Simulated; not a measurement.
# C₂H₃ radical: one molecule under many settings, part 2 of 2

Gaussian basis; the settings change from run to run. Earlier steps stand in the parts before.

**7. PBEsol/def2-TZVPD**

File in.yaml:

```yaml
crystal:
  periodic: [false, false, false]
  atoms:
    - {symbol: C, position_ang: [0.491757, -0.421812, 0.568793]}
    - {symbol: C, position_ang: [-0.136144, 0.392506, -0.228876]}
    - {symbol: H, position_ang: [0.477086, -1.470418, 0.826784]}
    - {symbol: H, position_ang: [-0.936436, 0.047684, -0.887909]}
    - {symbol: H, position_ang: [0.103738, 1.452050, -0.278803]}
basis:
  gaussian: {orbitals: def2-TZVPD}
magnetization: {spin_polarized: true, initial_magnetization: 1}
hamiltonian: {xc: {name: PBEsol}}
output: {forces: true}
```

Run with:

```
$ dft run in.yaml --threads 2 --pin off --events-out ev --progress --plain --max-ram 32768MiB --backend cpu
```

What it wrote:

```text
Functional definition: PBEsol
  name "PBEsol"
  cite "Perdew et al., Phys. Rev. Lett. 100, 136406 (2008) doi:10.1103/PhysRevLett.100.136406"
  cite "Perdew, Burke & Ernzerhof, Phys. Rev. Lett. 77, 3865 (1996) doi:10.1103/PhysRevLett.77.3865"
  parent pbesol
  exchange = pbesol_x
  correlation = pbesol_c
501 factors; their error is unknown
mean field evaluation 1: about -2101.5474 eV, gradient 3.7e1 eV
mean field evaluation 2: about -2093.8422 eV, gradient 5.0e1 eV
mean field evaluation 4: about -2107.7284 eV, gradient 8.3e0 eV
mean field evaluation 8: about -2108.0855 eV, gradient 4.7e-2 eV
mean field evaluation 16: about -2108.0640 eV, gradient 3.2e-5 eV
mean field -2108.06404964 eV, -77.4699249270 hartree, gradient 3.2e-5 eV, S^2 0.758300; 0 other end points of the search recorded, 0 dependent functions left out
the calculation of the forces begins
reference -2108.06408516 eV, -77.4699262325 hartree; 8, 7 occupied and 93, 94 virtual orbitals, 501 factors
Total energy: -2108.06408516 eV, -77.4699262325 hartree
Atom 0 at     0.491757    -0.421812     0.568793 Å, force     0.116607     0.125034     0.077625 eV/Å
Atom 1 at    -0.136144     0.392506    -0.228876 Å, force     0.097924    -0.035009     0.100081 eV/Å
Atom 2 at     0.477086    -1.470418     0.826784 Å, force     0.022505    -0.371350     0.116613 eV/Å
Atom 3 at    -0.936436     0.047684    -0.887909 Å, force    -0.298180    -0.108110    -0.250515 eV/Å
Atom 4 at     0.103738     1.452050    -0.278803 Å, force     0.061144     0.389436    -0.043803 eV/Å
Dipole moment:    -0.110691    -0.049471    -0.090621 e Å
```

Wall time 1 s (2 threads of AMD EPYC 7R13, shared host).

Largest force 0.404 eV/Å, dipole 0.73 D, ⟨S²⟩ 0.758.

**8. r2SCANh/ANO-RCC-VTZP**

Options: atoms shaken by 0.03 Å, high accuracy.

File in.yaml:

```yaml
crystal:
  periodic: [false, false, false]
  atoms:
    - {symbol: C, position_ang: [0.469672, -0.402313, 0.620264]}
    - {symbol: C, position_ang: [-0.113224, 0.368232, -0.260471]}
    - {symbol: H, position_ang: [0.448539, -1.516955, 0.873016]}
    - {symbol: H, position_ang: [-0.934435, 0.022322, -0.884793]}
    - {symbol: H, position_ang: [0.139336, 1.456762, -0.234594]}
basis:
  gaussian: {orbitals: ANO-RCC-VTZP}
magnetization: {spin_polarized: true, initial_magnetization: 1}
hamiltonian: {xc: {name: r2SCANh}}
accuracy: high
```

Launched as before.

What it wrote:

```text
Functional definition: r2SCANh
  name "r2SCANh"
  cite "Bursch, Neugebauer, Ehlert & Grimme, J. Chem. Phys. 156, 134105 (2022) doi:10.1063/5.0086040"
  cite "Furness, Kaplan, Ning, Perdew & Sun, J. Phys. Chem. Lett. 11, 8208 (2020) doi:10.1021/acs.jpclett.0c02405"
  cite "Furness, Kaplan, Ning, Perdew & Sun, J. Phys. Chem. Lett. 11, 9248 (2020) doi:10.1021/acs.jpclett.0c03077"
  parent r2scan
  parameter a = 0.1
  parameter k0 = 0.174
  parameter k1 = 0.065
  parameter a1 = 4.9479
  exchange = (1 - a)*r2scan_x(k0 = k0, k1 = k1, a1 = a1) + a*exact_x
  correlation = r2scan_c
1868 factors; integrals over basis functions are off by at most 2.7e-9 eV
mean field evaluation 1: about -2115.5578 eV, gradient 3.0e1 eV
mean field evaluation 2: about -2114.1985 eV, gradient 3.3e1 eV
mean field evaluation 4: about -2119.9440 eV, gradient 3.0e0 eV
mean field evaluation 8: about -2119.9959 eV, gradient 1.8e-1 eV
mean field evaluation 16: about -2119.9979 eV, gradient 5.9e-4 eV
mean field -2119.99789478 eV, -77.9084856470 hartree, gradient 5.0e-8 eV, S^2 0.769559; 0 other end points of the search recorded, 0 dependent functions left out
reference -2119.99789828 eV, -77.9084857757 hartree; 8, 7 occupied and 94, 95 virtual orbitals, 1868 factors
Total energy: -2119.99789828 eV, -77.9084857757 hartree
Relativity: scalar
```

It took 14 s on 2 threads of AMD EPYC 7R13, shared host; peak memory 0.4 GiB.

⟨S²⟩ 0.770.

**9. r2SCANh/def2-SVPD**

Set apart from the defaults: atoms shaken by 0.08 Å, density fitting with cc-pVTZ-jkfit.

File in.yaml:

```yaml
crystal:
  periodic: [false, false, false]
  atoms:
    - {symbol: C, position_ang: [0.271583, -0.272384, 0.617542]}
    - {symbol: C, position_ang: [-0.233109, 0.439564, -0.304877]}
    - {symbol: H, position_ang: [0.421440, -1.371020, 0.796443]}
    - {symbol: H, position_ang: [-0.888211, -0.114237, -0.901734]}
    - {symbol: H, position_ang: [0.257320, 1.389573, -0.272641]}
basis:
  gaussian: {orbitals: def2-SVPD, fitting: {mean_field: cc-pVTZ-jkfit}}
magnetization: {spin_polarized: true, initial_magnetization: 1}
hamiltonian: {xc: {name: r2SCANh}}
output: {forces: true}
```

The command is unchanged.

What it wrote:

```text
Functional definition: r2SCANh
  name "r2SCANh"
  cite "Bursch, Neugebauer, Ehlert & Grimme, J. Chem. Phys. 156, 134105 (2022) doi:10.1063/5.0086040"
  cite "Furness, Kaplan, Ning, Perdew & Sun, J. Phys. Chem. Lett. 11, 8208 (2020) doi:10.1021/acs.jpclett.0c02405"
  cite "Furness, Kaplan, Ning, Perdew & Sun, J. Phys. Chem. Lett. 11, 9248 (2020) doi:10.1021/acs.jpclett.0c03077"
  parent r2scan
  parameter a = 0.1
  parameter k0 = 0.174
  parameter k1 = 0.065
  parameter a1 = 4.9479
  exchange = (1 - a)*r2scan_x(k0 = k0, k1 = k1, a1 = a1) + a*exact_x
  correlation = r2scan_c
248 factors; integrals over basis functions are off by at most 1.6e-1 eV
mean field evaluation 1: about -2112.3741 eV, gradient 2.7e1 eV
mean field evaluation 2: about -2111.8247 eV, gradient 2.9e1 eV
mean field evaluation 4: about -2116.1698 eV, gradient 2.1e0 eV
mean field evaluation 8: about -2116.2010 eV, gradient 8.7e-2 eV
mean field evaluation 16: about -2116.2014 eV, gradient 4.5e-5 eV
mean field -2116.20139016 eV, -77.7689666755 hartree, gradient 4.6e-5 eV, S^2 0.764743; 0 other end points of the search recorded, 0 dependent functions left out
the calculation of the forces begins
reference -2116.20139901 eV, -77.7689670007 hartree; 8, 7 occupied and 56, 57 virtual orbitals, 248 factors
Total energy: -2116.20139901 eV, -77.7689670007 hartree
Atom 0 at     0.271583    -0.272384     0.617542 Å, force     2.298203    -3.656559     2.641583 eV/Å
Atom 1 at    -0.233109     0.439564    -0.304877 Å, force     0.470998     1.054650     0.196353 eV/Å
Atom 2 at     0.421440    -1.371020     0.796443 Å, force    -0.587051     1.028820     0.256894 eV/Å
Atom 3 at    -0.888211    -0.114237    -0.901734 Å, force    -1.409642     0.109977    -2.013302 eV/Å
Atom 4 at     0.257320     1.389573    -0.272641 Å, force    -0.772508     1.463113    -1.081529 eV/Å
Dipole moment:    -0.021604    -0.088783    -0.116945 e Å
```

Wall time 1.1 s (2 threads of AMD EPYC 7R13, shared host).

Largest force 5.063 eV/Å, dipole 0.71 D, ⟨S²⟩ 0.765.

**10. BCCD(T)/aug-pcseg-2**

Options: restricted open-shell orbitals.

File in.yaml:

```yaml
crystal:
  periodic: [false, false, false]
  atoms:
    - {symbol: C, position_ang: [0.491757, -0.421812, 0.568793]}
    - {symbol: C, position_ang: [-0.136144, 0.392506, -0.228876]}
    - {symbol: H, position_ang: [0.477086, -1.470418, 0.826784]}
    - {symbol: H, position_ang: [-0.936436, 0.047684, -0.887909]}
    - {symbol: H, position_ang: [0.103738, 1.452050, -0.278803]}
basis:
  gaussian: {orbitals: aug-pcseg-2}
magnetization: {spin_polarized: false, initial_magnetization: 1}
hamiltonian: {xc: {name: HF}}
correlation: {method: bccd_t}
```

The command is unchanged.

What it wrote:

```text
Functional definition: HF
  name "HF"
  cite "Fock, Z. Phys. 61, 126 (1930) doi:10.1007/BF01340294"
  parent pbe
  exchange = exact_x
  correlation = 0
969 factors; integrals over basis functions are off by at most 7.3e-4 eV
mean field evaluation 1: about -2104.4303 eV, gradient 2.4e1 eV
mean field evaluation 2: about -2104.4313 eV, gradient 2.4e1 eV
mean field evaluation 4: about -2106.3901 eV, gradient 2.4e0 eV
mean field evaluation 8: about -2106.4306 eV, gradient 2.2e-1 eV
mean field evaluation 16: about -2106.3897 eV, gradient 2.4e0 eV
mean field evaluation 32: about -2103.5212 eV, gradient 1.8e-3 eV
mean field -2106.43140246 eV, -77.4099262499 hartree, gradient 1.7e-6 eV, S^2 0.750000; 1 other end points of the search recorded, 0 dependent functions left out
mean field evaluation 64: about -2106.4591 eV, gradient 2.3e0 eV
determinant -2106.43140246 eV, -77.4099262499 hartree, with singles and doubles -2115.42156530 eV, -77.7403086404 hartree
determinant -2103.52124617 eV, -77.3029799790 hartree, with singles and doubles -2112.10415384 eV, -77.6183960182 hartree
2 core orbitals not correlated: weight in the atoms' cores, before any rotation towards them, 1.000 or more for the frozen orbitals, at most 0.000 for the correlated occupied ones
reference -2106.43140246 eV, -77.4099262499 hartree; 6, 5 occupied and 153, 154 virtual orbitals, 969 factors
second order -8.10976225 eV of doubles, -0.05927743 eV of singles
cycle   1  -8.82431945 eV  change   -6.8e-1 eV  update   2.1e-2
cycle   2  -8.84598472 eV  change   -2.2e-2 eV  update   5.8e-3
cycle   3  -8.84304215 eV  change    2.9e-3 eV  update   3.1e-3
cycle   4  -8.84191231 eV  change    1.1e-3 eV  update   1.7e-3
cycle   5  -8.84183400 eV  change    7.8e-5 eV  update   9.8e-4
cycle   6  -8.84149429 eV  change    3.4e-4 eV  update   4.6e-4
cycle   7  -8.84159398 eV  change   -1.0e-4 eV  update   1.9e-4
cycle   8  -8.84159012 eV  change    3.9e-6 eV  update   8.7e-5
cycle   9  -8.84153302 eV  change    5.7e-5 eV  update   3.7e-5
cycle  10  -8.84152438 eV  change    8.6e-6 eV  update   1.4e-5
cycle  11  -8.84152503 eV  change   -6.5e-7 eV  update   5.7e-6
perturbative correction -0.39069160 eV, -0.0143576516 hartree
Total energy: -2115.66361909 eV, -77.7492039534 hartree
```

Wall time 46 s (2 threads of AMD EPYC 7R13, shared host); peak memory 3.7 GiB.

**11. The runs in one table**

```csv
level,charge,multiplicity,geometry,functions,energy (eV),time
SVWN5/def2-TZVPP,0,2,shaken,104,-2098.530,0.71 s
wB97X/6-31G,-1,1,relaxed,24,-2117.422,0.51 s
B2GP-PLYP/pcseg-2,0,2,shaken,102,-2117.223,1.6 s
wB97M-V/pcseg-2,0,2,relaxed,102,-2119.320,10 s
SVWN5/def2-SVP,0,2,shaken,43,-2096.033,0.31 s
PBEsol/def2-TZVPD,0,2,relaxed,101,-2108.064,1 s
r2SCANh/ANO-RCC-VTZP,0,2,shaken,102,-2119.998,14 s
r2SCANh/def2-SVPD,0,2,shaken,64,-2116.201,1.1 s
BCCD(T)/aug-pcseg-2,0,2,relaxed,161,-2115.664,46 s
```

**12. Results**

This closing draws on all 2 parts.

```
                                         quantity                      value
                                             runs                          9
                                         quickest     SVWN5/def2-SVP, 0.31 s
                                          slowest  BCCD(T)/aug-pcseg-2, 46 s
spread of total energies, same state and geometry                    11.3 eV
                  dipole, same state and geometry             0.73 to 0.74 D
```

What this shows: Run time spans a factor of 149, from SVWN5/def2-SVP to BCCD(T)/aug-pcseg-2. The jobs differ in tasks and options as well as level. The totals spread over 11 eV; they can't be compared across methods or bases. At the PBE0-D4/def2-TZVP geometry and in the same state, runs without warnings or point charges leave forces up to 0.40 eV/Å (PBEsol/def2-TZVPD), against 12.3 eV/Å where the atoms were moved.
